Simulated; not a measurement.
**SiH₂ (singlet): trial inputs and their diagnosis at angle H2–Si1–H3 = 91.2°**

2 inputs are run for SiH₂ (singlet) as typed; the log has to tell whether the result can be used and what must change.

Program: an electronic-structure code, Gaussian basis. Level of theory: the settings change from run to run. These are calculated values, not measurements.

## 1. The system

The geometry derives from a PBE0/def2-TZVP stationary point (not a proven minimum). One angle is set to the value named; bond lengths are kept.

3 atoms, charge 0, spin multiplicity 1.

Atoms are counted from 1 here; the program's logs count them from 0.

Bond lengths: Si1–H2 1.526 Å, Si1–H3 1.526 Å. Angles: H2–Si1–H3 91.2°.

Geometry (Å):

```mol
H2Si
  3D, bonds by distance, orders not assigned

  3  2  0  0  0  0  0  0  0  0999 V2000
    0.0000   -0.0715    0.0000 Si  0  0
    0.0000    0.9958   -1.0900 H   0  0
    0.0000    0.9958    1.0900 H   0  0
  1  2  8  0
  1  3  8  0
M  END
```

## 2. Attempt 1

Input file in.yaml:

```yaml
crystal:
  periodic: [false, false, false]
  atoms:
    - {symbol: Si, position_ang: [0.000000, -0.071477, 0.000000]}
    - {symbol: H, position_ang: [0.000000, 0.995827, -1.090012]}
    - {symbol: H, position_ang: [0.000000, 0.995827, 1.090012]}
basis:
  gaussian: {orbitals: cc-pVDZ, point_charges: [{charge: 1.00, position_ang: [4.018, -0.512, -0.787]}]}
correlation: {method: sc_nevpt2, electrons: outside_noble_gas, active_space: {window: {electrons: 2, orbitals: 2}, states: [{multiplicity: 1, irrep: Sigma, weights: [1]}]}}
scf: {lower_state_search: light}
```

Command:

```console
dft run in.yaml --threads 1 --pin off --events-out ev --progress --plain --max-ram 2393MiB
```

Log:

```text
Functional definition: HF
  name "HF"
  cite "Fock, Z. Phys. 61, 126 (1930) doi:10.1007/BF01340294"
  parent pbe
  exchange = exact_x
  correlation = 0
516 factors; integrals over basis functions are off by at most 1.9e-7 eV
mean field evaluation 1: about -7891.4000 eV, gradient 7.1e0 eV
mean field evaluation 2: about -7891.4012 eV, gradient 7.1e0 eV
mean field evaluation 4: about -7891.7003 eV, gradient 3.7e-1 eV
mean field evaluation 8: about -7891.7012 eV, gradient 1.6e-4 eV
mean field -7891.70121457 eV, -290.0146704484 hartree, gradient 1.4e-6 eV, S^2 0.000000; 0 other end points of the search recorded, 0 dependent functions left out; unrestricted orbitals would lower it
reference -7891.70121457 eV, -290.0146704484 hartree; 8, 8 occupied and 20, 20 virtual orbitals, 516 factors
Error: the irrep Sigma is not accepted for these orbitals, which take A, or 1 to 1
```

Wall time 0.15 s (1 thread of Intel Xeon 6975P-C, shared host).

**Diagnosis.** The run stopped with an error. The symmetry label isn't in the molecule's group. Fix: name an irrep that the log lists.

## 3. Attempt 2

Input file in.yaml:

```yaml
crystal:
  periodic: [false, false, false]
  atoms:
    - {symbol: Si, position_ang: [0.000000, 1.295827, -0.790012]}
    - {symbol: H, position_ang: [0.000000, 0.995827, -1.090012]}
    - {symbol: H, position_ang: [0.000000, 0.995827, 1.090012]}
basis:
  gaussian: {orbitals: cc-pVDZ}
magnetization: {spin_polarized: false}
correlation: {method: mp2, electrons: outside_noble_gas}
output: {forces: true}
```

Same command.

Log:

```text
Functional definition: HF
  name "HF"
  cite "Fock, Z. Phys. 61, 126 (1930) doi:10.1007/BF01340294"
  parent pbe
  exchange = exact_x
  correlation = 0
271 factors; integrals over basis functions are off by at most 1.9e-3 eV
mean field evaluation 1: about -7801.5721 eV, gradient 9.7e0 eV
mean field evaluation 2: about -7801.5740 eV, gradient 9.7e0 eV
mean field evaluation 4: about -7801.9594 eV, gradient 6.9e-1 eV
mean field evaluation 8: about -7801.9630 eV, gradient 3.0e-6 eV
mean field evaluation 16: about -7801.8307 eV, gradient 1.9e0 eV
mean field -7801.96302855 eV, -286.7168529388 hartree, gradient 1.7e-6 eV, S^2 0.000000; 2 other end points of the search recorded, 0 dependent functions left out; unrestricted orbitals would lower it
5 core orbitals not correlated: weight in the atoms' cores, before any rotation towards them, 0.998 or more for the frozen orbitals, at most 0.000 for the correlated occupied ones
reference -7801.96302855 eV, -286.7168529388 hartree; 3, 3 occupied and 20, 20 virtual orbitals, 271 factors
second order -2.60864988 eV of doubles, -0.00000000 eV of singles
the calculation of the forces begins
Total energy: -7804.57167843 eV, -286.8127190538 hartree
Atom 0 at     0.000000     1.295827    -0.790012 Å, force    -0.000000   305.077147   305.847505 eV/Å
Atom 1 at     0.000000     0.995827    -1.090012 Å, force     0.000000  -305.183158  -302.332465 eV/Å
Atom 2 at     0.000000     0.995827     1.090012 Å, force    -0.000000     0.106011    -3.515040 eV/Å
Dipole moment:    -0.000000    -0.241372    -0.089766 e Å
```

Run time: 0.18 s. Hardware: 1 thread of Intel Xeon 6975P-C, shared host.

What is wrong: The run converged, which proves nothing about the input. One atom lies on top of another. The shortest distance is 0.42 Å, against 1.53 Å in the geometry of step 1. Its energy belongs to another geometry. Fix: restore its position.

## 4. Summary

```csv
attempt,level,ended,cause,time
1,"NEVPT2(2,2)/cc-pVDZ",stopped by an error,the symmetry label isn't in the molecule's group,0.15 s
2,MP2 on RHF/cc-pVDZ,converged,one atom lies on top of another,0.18 s
```

1 stopped by an error, 1 converged. The input that converges on a wrong geometry or spin is the dangerous one: no error points at it, so geometry and ⟨S²⟩ have to be checked.
